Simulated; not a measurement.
**C3H4FN: a spread of methods and bases**

Aim: run C3H4FN under a spread of inputs, and see what each costs and gives.

The runs use an electronic-structure code, Gaussian basis; the settings change from run to run.

### Step 1. The molecule

An earlier PBE0-D4 in a triple-zeta def2 set relaxation fixed the geometry.

SMILES `FC1=CCN1`, 9 atoms, charge 0, spin multiplicity 1.

Atoms are counted from 1 here; the program's logs count them from 0.

Bond lengths: F1–C2 1.313 Å, C2–C3 1.333 Å, C2–N5 1.396 Å, C3–C4 1.512 Å, C3–H6 1.076 Å, C4–N5 1.502 Å, C4–H7 1.092 Å, C4–H8 1.092 Å, N5–H9 1.016 Å. Angles: F1–C2–C3 136.4°, F1–C2–N5 123.2°, C3–C2–N5 100.2°, C2–C3–C4 86.7°, C2–C3–H6 137.0°, C4–C3–H6 135.5°, C3–C4–N5 88.0°, C3–C4–H7 115.8°, C3–C4–H8 116.7°, N5–C4–H7 112.4°, N5–C4–H8 111.4°, H7–C4–H8 110.6°, C2–N5–C4 84.8°, C2–N5–H9 116.6°, C4–N5–H9 115.7°.

### Step 2. wB97X/6-31++G**

Options: atoms shaken by 0.03 Å, the search for lower states set to off.

Contents of in.yaml:

```yaml
crystal:
  periodic: [false, false, false]
  atoms:
    - {symbol: F, position_ang: [1.134559, 1.350988, 1.585580]}
    - {symbol: C, position_ang: [0.521136, 0.579404, 0.618644]}
    - {symbol: C, position_ang: [0.972485, -0.277101, -0.294246]}
    - {symbol: C, position_ang: [-0.519721, -0.461773, -0.715890]}
    - {symbol: N, position_ang: [-0.864051, 0.506930, 0.425355]}
    - {symbol: H, position_ang: [1.905421, -0.449645, -0.761288]}
    - {symbol: H, position_ang: [-0.868684, -1.494744, -0.391035]}
    - {symbol: H, position_ang: [-0.806263, -0.124433, -1.595623]}
    - {symbol: H, position_ang: [-1.399950, 0.204646, 1.124036]}
basis:
  gaussian: {orbitals: "6-31++G**"}
hamiltonian: {xc: {name: wB97X}}
scf: {lower_state_search: off}
```

Started as:

```bash
dft run in.yaml --threads 2 --pin off --events-out ev --progress --plain --max-ram 4352MiB
```

What it wrote, cut to the lines that bear on the results:

```text
Functional definition: wB97X
  name "wB97X"
  cite "Chai & Head-Gordon, J. Chem. Phys. 128, 084106 (2008) doi:10.1063/1.2834918"
  cite "Becke, J. Chem. Phys. 107, 8554 (1997) doi:10.1063/1.475007"
[...]
  # The coefficients of nought are those of the uniform gas.
[...]
      + exact_x_lr(omega)
[...]
      + integral(e_c_pw_opposite_spin*poly(b97_u_opposite, 1, cos1, cos2, cos3, cos4))
[...]
1172 factors; their error is unknown
284 factors; integrals over basis functions are off by at most 1.3e-5 eV
[...]
mean field -7378.95527099 eV, -271.1716045733 hartree, gradient 6.4e-6 eV, S^2 0.000000; 0 other end points of the search recorded, 0 dependent functions left out
reference -7378.95520291 eV, -271.1716020714 hartree; 19, 19 occupied and 100, 100 virtual orbitals, 1172 factors
Total energy: -7378.95520291 eV, -271.1716020714 hartree
Checks for a lower state left out: stability, starts, cluster_reference, orbital_swaps, neighbouring_geometries, increment
```

Run time: 2.6 s. Hardware: 2 threads of Arm Neoverse V1, shared host.

### Step 3. r2SCAN0/def2-SVPD

This run has charge -1, multiplicity 2, D3(BJ) with three-body dispersion.

Contents of in.yaml:

```yaml
crystal:
  periodic: [false, false, false]
  atoms:
    - {symbol: F, position_ang: [1.074144, 1.340369, 1.583277]}
    - {symbol: C, position_ang: [0.534787, 0.590024, 0.650269]}
    - {symbol: C, position_ang: [0.975088, -0.222702, -0.310138]}
    - {symbol: C, position_ang: [-0.478032, -0.458051, -0.654863]}
    - {symbol: N, position_ang: [-0.837821, 0.551724, 0.397609]}
    - {symbol: H, position_ang: [1.920401, -0.469545, -0.760237]}
    - {symbol: H, position_ang: [-0.865730, -1.453508, -0.427651]}
    - {symbol: H, position_ang: [-0.805149, -0.135829, -1.645116]}
    - {symbol: H, position_ang: [-1.429090, 0.211117, 1.149851]}
basis:
  gaussian: {orbitals: def2-SVPD}
total_charge: -1
magnetization: {spin_polarized: true, initial_magnetization: 1}
hamiltonian: {xc: {name: r2SCAN0}, dispersion: d3bjatm}
```

Same command.

What it wrote, cut to the lines that bear on the results:

```text
Functional definition: r2SCAN0
  name "r2SCAN0"
  cite "Bursch, Neugebauer, Ehlert & Grimme, J. Chem. Phys. 156, 134105 (2022) doi:10.1063/5.0086040"
  cite "Furness, Kaplan, Ning, Perdew & Sun, J. Phys. Chem. Lett. 11, 8208 (2020) doi:10.1021/acs.jpclett.0c02405"
  cite "Furness, Kaplan, Ning, Perdew & Sun, J. Phys. Chem. Lett. 11, 9248 (2020) doi:10.1021/acs.jpclett.0c03077"
  parent r2scan
[...]
1123 factors; their error is unknown
[...]
a density is far from that of the atoms, so the factors are made again for it
1371 factors; integrals over basis functions are off by at most 8.0e-4 eV
mean field -7369.01695838 eV, -270.8063783213 hartree, gradient 6.8e-6 eV, S^2 0.750781; 0 other end points of the search recorded, 0 dependent functions left out
reference -7369.01697083 eV, -270.8063787791 hartree; 20, 19 occupied and 115, 116 virtual orbitals, 1371 factors
Total energy: -7369.06207455 eV, -270.8080363100 hartree
```

It took 38 s on 2 threads of Arm Neoverse V1, shared host; peak memory 0.51 GiB.

⟨S²⟩ 0.751.

### Step 4. wB97X/def2-SVPD

This run has density fitting with cc-pVTZ-jkfit.

in.yaml: that of step 3 with these lines changed.

```diff
@@ -13,5 +13,4 @@
 basis:
-  gaussian: {orbitals: def2-SVPD}
-total_charge: -1
-magnetization: {spin_polarized: true, initial_magnetization: 1}
-hamiltonian: {xc: {name: r2SCAN0}, dispersion: d3bjatm}
+  gaussian: {orbitals: def2-SVPD, fitting: {mean_field: cc-pVTZ-jkfit}}
+hamiltonian: {xc: {name: wB97X}}
+output: {forces: true}
```

Same command.

What it wrote, cut to the lines that bear on the results:

```text
Functional definition: wB97X
  name "wB97X"
  cite "Chai & Head-Gordon, J. Chem. Phys. 128, 084106 (2008) doi:10.1063/1.2834918"
  cite "Becke, J. Chem. Phys. 107, 8554 (1997) doi:10.1063/1.475007"
[...]
  # The coefficients of nought are those of the uniform gas.
[...]
      + exact_x_lr(omega)
[...]
      + integral(e_c_pw_opposite_spin*poly(b97_u_opposite, 1, cos1, cos2, cos3, cos4))
515 factors; integrals over basis functions are off by at most 1.9e-1 eV
515 factors; integrals over basis functions are off by at most 6.7e-5 eV
[...]
mean field -7374.17250934 eV, -270.9958413244 hartree, gradient 4.2e-5 eV, S^2 0.000000; 0 other end points of the search recorded, 0 dependent functions left out
[...]
reference -7374.17247524 eV, -270.9958400714 hartree; 19, 19 occupied and 116, 116 virtual orbitals, 515 factors
Total energy: -7374.17247524 eV, -270.9958400714 hartree
Atom 0 at     1.074144     1.340369     1.583277 Å, force     0.116093     0.162476     0.202867 eV/Å
Atom 1 at     0.534787     0.590024     0.650269 Å, force    -0.047648     0.049137    -0.042995 eV/Å
Atom 2 at     0.975088    -0.222702    -0.310138 Å, force    -0.054544    -0.037969     0.001109 eV/Å
Atom 3 at    -0.478032    -0.458051    -0.654863 Å, force    -0.028135     0.192509     0.096368 eV/Å
Atom 4 at    -0.837821     0.551724     0.397609 Å, force    -0.054832    -0.147067    -0.042990 eV/Å
Atom 5 at     1.920401    -0.469545    -0.760237 Å, force     0.311911    -0.101757    -0.123535 eV/Å
Atom 6 at    -0.865730    -1.453508    -0.427651 Å, force    -0.087046    -0.211667     0.061113 eV/Å
Atom 7 at    -0.805149    -0.135829    -1.645116 Å, force    -0.064643     0.070356    -0.232309 eV/Å
Atom 8 at    -1.429090     0.211117     1.149851 Å, force    -0.091156     0.023981     0.080373 eV/Å
Dipole moment:    -0.162103    -0.361950    -0.098491 e Å
```

It took 5.5 s on 2 threads of Arm Neoverse V1, shared host; peak memory 0.28 GiB.

Largest force 0.351 eV/Å, dipole 1.96 D.

### Step 5. RPBE/6-31G

Options: atoms shaken by 0.15 Å, a grid of angular degree 23.

Contents of in.yaml:

```yaml
crystal:
  periodic: [false, false, false]
  atoms:
    - {symbol: F, position_ang: [1.300158, 1.293276, 1.605201]}
    - {symbol: C, position_ang: [0.445383, 0.593659, 0.676961]}
    - {symbol: C, position_ang: [0.961446, -0.240378, -0.370274]}
    - {symbol: C, position_ang: [-0.459945, -0.339669, -0.629569]}
    - {symbol: N, position_ang: [-0.878211, 0.435459, 0.432584]}
    - {symbol: H, position_ang: [1.821420, -0.448298, -1.067034]}
    - {symbol: H, position_ang: [-0.747517, -1.429149, -0.373319]}
    - {symbol: H, position_ang: [-0.783612, -0.490013, -1.612530]}
    - {symbol: H, position_ang: [-1.397218, 0.122319, 1.192029]}
basis:
  gaussian: {orbitals: 6-31G, final_grid: {core_spheres: 8, valence_spheres: 7, degree: 23}}
hamiltonian: {xc: {name: RPBE}}
output: {forces: true}
```

Same command.

What it wrote, cut to the lines that bear on the results:

```text
Functional definition: RPBE
  name "RPBE"
  cite "Hammer, Hansen & Nørskov, Phys. Rev. B 59, 7413 (1999) doi:10.1103/PhysRevB.59.7413"
  cite "Perdew, Burke & Ernzerhof, Phys. Rev. Lett. 77, 3865 (1996) doi:10.1103/PhysRevLett.77.3865"
[...]
716 factors; integrals over basis functions are off by at most 2.1e-4 eV
[...]
mean field -7376.76324693 eV, -271.0910491751 hartree, gradient 1.8e-5 eV, S^2 0.000000; 0 other end points of the search recorded, 0 dependent functions left out
[...]
reference -7376.76326025 eV, -271.0910496643 hartree; 19, 19 occupied and 34, 34 virtual orbitals, 716 factors
Total energy: -7376.76326025 eV, -271.0910496643 hartree
Atom 0 at     1.300158     1.293276     1.605201 Å, force    -1.969564    -0.201835    -0.054548 eV/Å
Atom 1 at     0.445383     0.593659     0.676961 Å, force     8.250910    -0.169630    -0.751241 eV/Å
Atom 2 at     0.961446    -0.240378    -0.370274 Å, force     1.145651     2.334582     1.085330 eV/Å
Atom 3 at    -0.459945    -0.339669    -0.629569 Å, force    -1.471574    -8.253528    -2.150384 eV/Å
Atom 4 at    -0.878211     0.435459     0.432584 Å, force    -1.664757     4.342672     1.099404 eV/Å
Atom 5 at     1.821420    -0.448298    -1.067034 Å, force    -0.743279     0.597028     1.235294 eV/Å
Atom 6 at    -0.747517    -1.429149    -0.373319 Å, force     0.022322     0.340392     0.303410 eV/Å
Atom 7 at    -0.783612    -0.490013    -1.612530 Å, force    -1.295858     1.953002    -2.260016 eV/Å
Atom 8 at    -1.397218     0.122319     1.192029 Å, force    -2.273852    -0.942685     1.492750 eV/Å
Dipole moment:    -0.371703    -0.384056    -0.140187 e Å
```

It took 0.75 s on 2 threads of Arm Neoverse V1, shared host.

Largest force 8.655 eV/Å, dipole 2.65 D.

### Step 6. B97M-V/aug-cc-pVDZ

Options: density fitting with def2-universal-jkfit, a grid of angular degree 23.

Contents of in.yaml:

```yaml
crystal:
  periodic: [false, false, false]
  atoms:
    - {symbol: F, position_ang: [1.074144, 1.340369, 1.583277]}
    - {symbol: C, position_ang: [0.534787, 0.590024, 0.650269]}
    - {symbol: C, position_ang: [0.975088, -0.222702, -0.310138]}
    - {symbol: C, position_ang: [-0.478032, -0.458051, -0.654863]}
    - {symbol: N, position_ang: [-0.837821, 0.551724, 0.397609]}
    - {symbol: H, position_ang: [1.920401, -0.469545, -0.760237]}
    - {symbol: H, position_ang: [-0.865730, -1.453508, -0.427651]}
    - {symbol: H, position_ang: [-0.805149, -0.135829, -1.645116]}
    - {symbol: H, position_ang: [-1.429090, 0.211117, 1.149851]}
basis:
  gaussian: {orbitals: aug-cc-pVDZ, fitting: {mean_field: def2-universal-jkfit}, final_grid: {core_spheres: 8, valence_spheres: 7, degree: 23}}
hamiltonian: {xc: {name: B97M-V}}
output: {forces: true}
```

Same command.

What it wrote, cut to the lines that bear on the results:

```text
Functional definition: B97M-V
  name "B97M-V"
  cite "Mardirossian & Head-Gordon, J. Chem. Phys. 142, 074111 (2015) doi:10.1063/1.4907719"
  cite "Becke, J. Chem. Phys. 107, 8554 (1997) doi:10.1063/1.475007"
  cite "Vydrov & Van Voorhis, J. Chem. Phys. 133, 244103 (2010) doi:10.1063/1.3521275"
  # Of w^i u^j: cxij and so on, Table III.
[...]
  gx(w, u) = cx00 + cx01*u + cx02*u^2 + (cx10 + cx11*u)*w
  gss(w, u) = css00 + css02*u^2 + css10*w + (css32*w^3 + css42*w^4)*u^2
  gos(w, u) = cos00 + cos01*u + cos03*u^3 + cos10*w + cos32*w^3*u^2
[...]
      + integral(e_c_pw_mod_opposite_spin*gos(b97_w_opposite, b97_u_opposite)) + vv10(b, c)
451 factors; integrals over basis functions are off by at most 2.2e-1 eV
[...]
mean field -7380.92715060 eV, -271.2440698123 hartree, gradient 4.1e-5 eV, S^2 0.000000; 0 other end points of the search recorded, 0 dependent functions left out
[...]
Total energy: -7380.92727558 eV, -271.2440744056 hartree
Atom 0 at     1.074144     1.340369     1.583277 Å, force     0.242766     0.377506     0.453567 eV/Å
Atom 1 at     0.534787     0.590024     0.650269 Å, force    -0.254604    -0.194540    -0.136679 eV/Å
Atom 2 at     0.975088    -0.222702    -0.310138 Å, force     0.113456    -0.270870    -0.215556 eV/Å
Atom 3 at    -0.478032    -0.458051    -0.654863 Å, force     0.110651    -0.117152    -0.031422 eV/Å
Atom 4 at    -0.837821     0.551724     0.397609 Å, force    -0.239842     0.272458    -0.030407 eV/Å
Atom 5 at     1.920401    -0.469545    -0.760237 Å, force     0.074361     0.007046    -0.064307 eV/Å
Atom 6 at    -0.865730    -1.453508    -0.427651 Å, force    -0.028768    -0.049689     0.010160 eV/Å
Atom 7 at    -0.805149    -0.135829    -1.645116 Å, force    -0.039430     0.042745    -0.048309 eV/Å
Atom 8 at    -1.429090     0.211117     1.149851 Å, force     0.021410    -0.067504     0.062953 eV/Å
Dipole moment:    -0.163251    -0.324748    -0.078352 e Å
```

Wall time 4.2 s (2 threads of Arm Neoverse V1, shared host).

Largest force 0.638 eV/Å, dipole 1.79 D.

(Part 1 of 2 ends here.)
